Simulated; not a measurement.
# C5H8O: a spread of methods and bases, part 2 of 2

Gaussian basis; the settings change from run to run. The steps go on from the part before.

### Step 7. rPW86-PBE/pcseg-2

Set apart from the defaults: D3(BJ) with three-body dispersion.

The input, in.yaml:

```yaml
crystal:
  periodic: [false, false, false]
  atoms:
    - {symbol: C, position_ang: [0.349429, -0.219139, 2.121466]}
    - {symbol: C, position_ang: [-0.047386, -0.611812, 0.725897]}
    - {symbol: O, position_ang: [-0.441075, -1.724332, 0.459313]}
    - {symbol: C, position_ang: [0.070833, 0.442500, -0.312346]}
    - {symbol: C, position_ang: [0.452510, -0.003876, -1.704398]}
    - {symbol: C, position_ang: [-0.938753, 0.418658, -1.435671]}
    - {symbol: H, position_ang: [0.229240, -1.062126, 2.799165]}
    - {symbol: H, position_ang: [-0.262785, 0.621894, 2.460283]}
    - {symbol: H, position_ang: [1.388860, 0.122195, 2.130702]}
    - {symbol: H, position_ang: [0.428942, 1.410132, 0.017600]}
    - {symbol: H, position_ang: [1.100335, 0.653696, -2.269554]}
    - {symbol: H, position_ang: [0.636798, -1.065032, -1.815522]}
    - {symbol: H, position_ang: [-1.689371, -0.358591, -1.366396]}
    - {symbol: H, position_ang: [-1.277596, 1.375813, -1.810560]}
basis:
  gaussian: {orbitals: pcseg-2}
hamiltonian: {xc: {name: rPW86-PBE}, dispersion: d3bjatm}
output: {forces: true}
```

On the command line:

```bash
$ dft run in.yaml --threads 4 --pin off --events-out ev --progress --plain --max-ram 10444MiB
```

The log of the run, cut to the lines that bear on the results:

```text
Functional definition: rPW86-PBE
  name "rPW86-PBE"
  cite "Murray, Lee & Langreth, J. Chem. Theory Comput. 5, 2754 (2009) doi:10.1021/ct900365q"
  cite "Perdew, Burke & Ernzerhof, Phys. Rev. Lett. 77, 3865 (1996) doi:10.1103/PhysRevLett.77.3865"
  parent pbe
[...]
1370 factors; their error is unknown
[...]
mean field -7380.96218472 eV, -271.2453572926 hartree, gradient 2.8e-5 eV, S^2 0.000000; 0 other end points of the search recorded, 0 dependent functions left out
[...]
reference -7380.96232145 eV, -271.2453623173 hartree; 23, 23 occupied and 269, 269 virtual orbitals, 1370 factors
Total energy: -7381.25000276 eV, -271.2559344106 hartree
Atom 0 at     0.349429    -0.219139     2.121466 Å, force     0.074299     0.072703     0.248902 eV/Å
Atom 1 at    -0.047386    -0.611812     0.725897 Å, force     0.281631     0.806031     0.188275 eV/Å
[...]
Atom 4 at     0.452510    -0.003876    -1.704398 Å, force     0.304657    -0.110748    -0.350678 eV/Å
Atom 5 at    -0.938753     0.418658    -1.435671 Å, force    -0.415384     0.107772    -0.211867 eV/Å
Atom 6 at     0.229240    -1.062126     2.799165 Å, force    -0.002279    -0.061599     0.081467 eV/Å
Atom 7 at    -0.262785     0.621894     2.460283 Å, force    -0.043899     0.086539     0.058983 eV/Å
Atom 8 at     1.388860     0.122195     2.130702 Å, force     0.099436     0.041918     0.033457 eV/Å
Atom 9 at     0.428942     1.410132     0.017600 Å, force     0.033671     0.093325     0.027176 eV/Å
Atom 10 at     1.100335     0.653696    -2.269554 Å, force     0.066738     0.035889    -0.058353 eV/Å
Atom 11 at     0.636798    -1.065032    -1.815522 Å, force     0.036329    -0.088020    -0.028917 eV/Å
Atom 12 at    -1.689371    -0.358591    -1.366396 Å, force    -0.085310    -0.051679    -0.004868 eV/Å
Atom 13 at    -1.277596     1.375813    -1.810560 Å, force    -0.051592     0.071940    -0.035016 eV/Å
Dipole moment:     0.180407     0.571210     0.024125 e Å
```

Run time: 7 s. Hardware: 4 threads of Intel Xeon Platinum 8488C, shared host; peak memory 0.44 GiB.

Largest force 1.347 eV/Å, dipole 2.88 D.

### Step 8. wPBEh/x2c-TZVPPall

Options: coordinates scaled by 0.92, relativity set to none.

The input, in.yaml:

```yaml
crystal:
  periodic: [false, false, false]
  atoms:
    - {symbol: C, position_ang: [0.321474, -0.201608, 1.951749]}
    - {symbol: C, position_ang: [-0.043595, -0.562867, 0.667826]}
    - {symbol: O, position_ang: [-0.405789, -1.586385, 0.422568]}
    - {symbol: C, position_ang: [0.065167, 0.407100, -0.287358]}
    - {symbol: C, position_ang: [0.416310, -0.003566, -1.568046]}
    - {symbol: C, position_ang: [-0.863652, 0.385166, -1.320817]}
    - {symbol: H, position_ang: [0.210900, -0.977155, 2.575232]}
    - {symbol: H, position_ang: [-0.241762, 0.572142, 2.263460]}
    - {symbol: H, position_ang: [1.277751, 0.112420, 1.960245]}
    - {symbol: H, position_ang: [0.394627, 1.297321, 0.016192]}
    - {symbol: H, position_ang: [1.012309, 0.601400, -2.087990]}
    - {symbol: H, position_ang: [0.585854, -0.979829, -1.670280]}
    - {symbol: H, position_ang: [-1.554221, -0.329904, -1.257084]}
    - {symbol: H, position_ang: [-1.175388, 1.265748, -1.665715]}
basis:
  gaussian: {orbitals: x2c-TZVPPall}
hamiltonian: {xc: {name: wPBEh}, pseudopotentials: {relativity: none}}
output: {forces: true}
```

Same command.

The log of the run, cut to the lines that bear on the results:

```text
Functional definition: wPBEh
  name "wPBEh"
  cite "Heyd, Scuseria & Ernzerhof, J. Chem. Phys. 118, 8207 (2003) doi:10.1063/1.1564060"
  cite "Krukau, Vydrov, Izmaylov & Scuseria, J. Chem. Phys. 125, 224106 (2006) doi:10.1063/1.2404663"
  cite "Heyd & Scuseria, J. Chem. Phys. 120, 7274 (2004) doi:10.1063/1.1668634"
  cite "Ernzerhof & Perdew, J. Chem. Phys. 109, 3313 (1998) doi:10.1063/1.476928"
  cite "Perdew, Burke & Ernzerhof, Phys. Rev. Lett. 77, 3865 (1996) doi:10.1103/PhysRevLett.77.3865"
  parent pbe
[...]
1523 factors; their error is unknown
115 factors; integrals over basis functions are off by at most 2.9e-7 eV
[...]
mean field -7353.48781477 eV, -270.2356928198 hartree, gradient 1.4e-5 eV, S^2 0.000000; 0 other end points of the search recorded, 0 dependent functions left out
[...]
reference -7353.48785487 eV, -270.2356942936 hartree; 23, 23 occupied and 275, 275 virtual orbitals, 1523 factors
[...]
WARN: the results are in doubt because the basis set is contracted for relativity, which is off
[...]
Atom 4 at     0.416310    -0.003566    -1.568046 Å, force     2.483996    -0.952341    -2.304431 eV/Å
Atom 5 at    -0.863652     0.385166    -1.320817 Å, force    -3.219292     0.779233    -1.208555 eV/Å
Atom 6 at     0.210900    -0.977155     2.575232 Å, force    -0.376802    -2.877022     2.480911 eV/Å
Atom 7 at    -0.241762     0.572142     2.263460 Å, force    -2.002777     2.887432     1.258119 eV/Å
Atom 8 at     1.277751     0.112420     1.960245 Å, force     3.523907     1.213481     0.159750 eV/Å
Atom 9 at     0.394627     1.297321     0.016192 Å, force     1.292314     3.496621     1.184524 eV/Å
Atom 10 at     1.012309     0.601400    -2.087990 Å, force     2.397069     2.245056    -2.130755 eV/Å
Atom 11 at     0.585854    -0.979829    -1.670280 Å, force     0.787366    -3.801373    -0.534640 eV/Å
Atom 12 at    -1.554221    -0.329904    -1.257084 Å, force    -2.833600    -2.702210     0.165083 eV/Å
Atom 13 at    -1.175388     1.265748    -1.665715 Å, force    -1.367769     3.388209    -1.403858 eV/Å
Dipole moment:     0.174282     0.541091     0.040576 e Å
In doubt: the basis set is contracted for relativity, which is off
```

Run time: 6.5 s. Hardware: 4 threads of Intel Xeon Platinum 8488C, shared host; peak memory 1.1 GiB.

Largest force 12.618 eV/Å, dipole 2.74 D. The log holds a warning on this run.

### Step 9. HSE06/STO-3G

This run has finite nuclei.

The input, in.yaml:

```yaml
crystal:
  periodic: [false, false, false]
  atoms:
    - {symbol: C, position_ang: [0.349429, -0.219139, 2.121466]}
    - {symbol: C, position_ang: [-0.047386, -0.611812, 0.725897]}
    - {symbol: O, position_ang: [-0.441075, -1.724332, 0.459313]}
    - {symbol: C, position_ang: [0.070833, 0.442500, -0.312346]}
    - {symbol: C, position_ang: [0.452510, -0.003876, -1.704398]}
    - {symbol: C, position_ang: [-0.938753, 0.418658, -1.435671]}
    - {symbol: H, position_ang: [0.229240, -1.062126, 2.799165]}
    - {symbol: H, position_ang: [-0.262785, 0.621894, 2.460283]}
    - {symbol: H, position_ang: [1.388860, 0.122195, 2.130702]}
    - {symbol: H, position_ang: [0.428942, 1.410132, 0.017600]}
    - {symbol: H, position_ang: [1.100335, 0.653696, -2.269554]}
    - {symbol: H, position_ang: [0.636798, -1.065032, -1.815522]}
    - {symbol: H, position_ang: [-1.689371, -0.358591, -1.366396]}
    - {symbol: H, position_ang: [-1.277596, 1.375813, -1.810560]}
basis:
  gaussian: {orbitals: STO-3G, nuclear_model: gaussian}
hamiltonian: {xc: {name: HSE06}}
output: {forces: true}
```

The command is unchanged.

The log of the run, cut to the lines that bear on the results:

```text
Functional definition: HSE06
  name "HSE06"
  cite "Heyd, Scuseria & Ernzerhof, J. Chem. Phys. 118, 8207 (2003) doi:10.1063/1.1564060"
  cite "Krukau, Vydrov, Izmaylov & Scuseria, J. Chem. Phys. 125, 224106 (2006) doi:10.1063/1.2404663"
  cite "Heyd & Scuseria, J. Chem. Phys. 120, 7274 (2004) doi:10.1063/1.1668634"
  cite "Ernzerhof & Perdew, J. Chem. Phys. 109, 3313 (1998) doi:10.1063/1.476928"
  cite "Perdew, Burke & Ernzerhof, Phys. Rev. Lett. 77, 3865 (1996) doi:10.1103/PhysRevLett.77.3865"
  parent pbe
[...]
  # The whole range is PBE's own exchange, as in plane waves. The composition of these papers is wPBEh.
[...]
534 factors; integrals over basis functions are off by at most 4.9e-5 eV
90 factors; integrals over basis functions are off by at most 1.9e-7 eV
[...]
Atom 4 at     0.452510    -0.003876    -1.704398 Å, force     0.836540    -0.166344    -0.303391 eV/Å
Atom 5 at    -0.938753     0.418658    -1.435671 Å, force    -0.842747     0.341782     0.015805 eV/Å
Atom 6 at     0.229240    -1.062126     2.799165 Å, force    -0.009111    -0.202830     0.258244 eV/Å
Atom 7 at    -0.262785     0.621894     2.460283 Å, force    -0.153754     0.102543     0.161643 eV/Å
Atom 8 at     1.388860     0.122195     2.130702 Å, force     0.227884    -0.015428     0.089012 eV/Å
Atom 9 at     0.428942     1.410132     0.017600 Å, force     0.135309     0.377012     0.113403 eV/Å
Atom 10 at     1.100335     0.653696    -2.269554 Å, force     0.257474     0.170742    -0.333123 eV/Å
Atom 11 at     0.636798    -1.065032    -1.815522 Å, force     0.116914    -0.424795    -0.157707 eV/Å
Atom 12 at    -1.689371    -0.358591    -1.366396 Å, force    -0.372844    -0.277410    -0.062090 eV/Å
Atom 13 at    -1.277596     1.375813    -1.810560 Å, force    -0.220598     0.315634    -0.239916 eV/Å
Dipole moment:     0.112066     0.346009     0.028502 e Å
```

Run time: 0.95 s. Hardware: 4 threads of Intel Xeon Platinum 8488C, shared host.

Largest force 4.257 eV/Å, dipole 1.75 D.

### Step 10. r2SCAN0/aug-cc-pVTZ

Set apart from the defaults: density fitting with cc-pVTZ-jkfit.

Edit in.yaml of step 9 so:

```diff
@@ -18,4 +18,4 @@
 basis:
-  gaussian: {orbitals: STO-3G, nuclear_model: gaussian}
-hamiltonian: {xc: {name: HSE06}}
+  gaussian: {orbitals: aug-cc-pVTZ, fitting: {mean_field: cc-pVTZ-jkfit}}
+hamiltonian: {xc: {name: r2SCAN0}}
 output: {forces: true}
```

The command is unchanged.

The log of the run, cut to the lines that bear on the results:

```text
Functional definition: r2SCAN0
  name "r2SCAN0"
  cite "Bursch, Neugebauer, Ehlert & Grimme, J. Chem. Phys. 156, 134105 (2022) doi:10.1063/5.0086040"
  cite "Furness, Kaplan, Ning, Perdew & Sun, J. Phys. Chem. Lett. 11, 8208 (2020) doi:10.1021/acs.jpclett.0c02405"
  cite "Furness, Kaplan, Ning, Perdew & Sun, J. Phys. Chem. Lett. 11, 9248 (2020) doi:10.1021/acs.jpclett.0c03077"
  parent r2scan
[...]
714 factors; integrals over basis functions are off by at most 7.0e-1 eV
[...]
mean field -7359.54507674 eV, -270.4582930915 hartree, gradient 2.0e-5 eV, S^2 0.000000; 0 other end points of the search recorded, 0 dependent functions left out
[...]
reference -7359.54509431 eV, -270.4582937372 hartree; 23, 23 occupied and 437, 437 virtual orbitals, 714 factors
Total energy: -7359.54509431 eV, -270.4582937372 hartree
[...]
Atom 4 at     0.452510    -0.003876    -1.704398 Å, force     0.036303    -0.042529    -0.050580 eV/Å
Atom 5 at    -0.938753     0.418658    -1.435671 Å, force    -0.069493    -0.010760    -0.030776 eV/Å
Atom 6 at     0.229240    -1.062126     2.799165 Å, force     0.020173     0.147131    -0.123008 eV/Å
Atom 7 at    -0.262785     0.621894     2.460283 Å, force     0.101480    -0.136563    -0.070204 eV/Å
Atom 8 at     1.388860     0.122195     2.130702 Å, force    -0.177106    -0.053685    -0.011364 eV/Å
Atom 9 at     0.428942     1.410132     0.017600 Å, force    -0.063323    -0.171226    -0.058133 eV/Å
Atom 10 at     1.100335     0.653696    -2.269554 Å, force    -0.123325    -0.105686     0.109889 eV/Å
Atom 11 at     0.636798    -1.065032    -1.815522 Å, force    -0.042577     0.191340     0.032596 eV/Å
Atom 12 at    -1.689371    -0.358591    -1.366396 Å, force     0.146784     0.133367    -0.003359 eV/Å
Atom 13 at    -1.277596     1.375813    -1.810560 Å, force     0.076239    -0.166179     0.071967 eV/Å
Dipole moment:     0.189752     0.595053     0.034328 e Å
```

It took 11 s on 4 threads of Intel Xeon Platinum 8488C, shared host; peak memory 1.3 GiB.

Largest force 0.337 eV/Å, dipole 3.00 D.

### Step 11. All runs side by side

| level | charge | multiplicity | geometry | functions | energy (eV) | time |
| --- | --- | --- | --- | --- | --- | --- |
| PBE-QIDH/aug-pcseg-2 | 1 | 2 | shaken | 460 | -7344.810 | 34 s |
| wB97X/x2c-TZVPPall | 0 | 1 | shaken | 298 | -7354.333 | 6 s |
| SPW92/cc-pVTZ-DK | -1 | 2 | relaxed | 292 | -7302.042 | 11 s |
| SPW92/cc-pVTZ | 0 | 1 | relaxed | 292 | -7300.295 | 3.4 s |
| PBE0-DH/6-31++G** | 0 | 1 | relaxed | 162 | -7353.334 | 8.5 s |
| rPW86-PBE/pcseg-2 | 0 | 1 | relaxed | 292 | -7381.250 | 7 s |
| wPBEh/x2c-TZVPPall | 0 | 1 | scaled | 298 | -7353.488 | 6.5 s |
| HSE06/STO-3G | 0 | 1 | relaxed | 38 | -7260.697 | 0.95 s |
| r2SCAN0/aug-cc-pVTZ | 0 | 1 | relaxed | 460 | -7359.545 | 11 s |

### Step 12. What came out

This closing draws on all 2 parts.

| quantity | value |
| --- | --- |
| runs | 9 |
| quickest | HSE06/STO-3G, 0.95 s |
| slowest | PBE-QIDH/aug-pcseg-2, 34 s |
| spread of total energies, same state and geometry | 120.6 eV |
| dipole, same state and geometry | 1.75 to 3.04 D |

In words: Run time spans a factor of 36, from HSE06/STO-3G to PBE-QIDH/aug-pcseg-2. The jobs differ in tasks and options as well as level. Total energies at one charge and spin differ by 121 eV between levels, so only differences within one level mean anything. At the PBE0-D4/def2-TZVP geometry and in the same state, runs without warnings or point charges leave forces up to 4.26 eV/Å (HSE06/STO-3G), against 12.6 eV/Å where the atoms were moved. At that geometry and state the dipole changes by 74 % between the lowest and highest value.
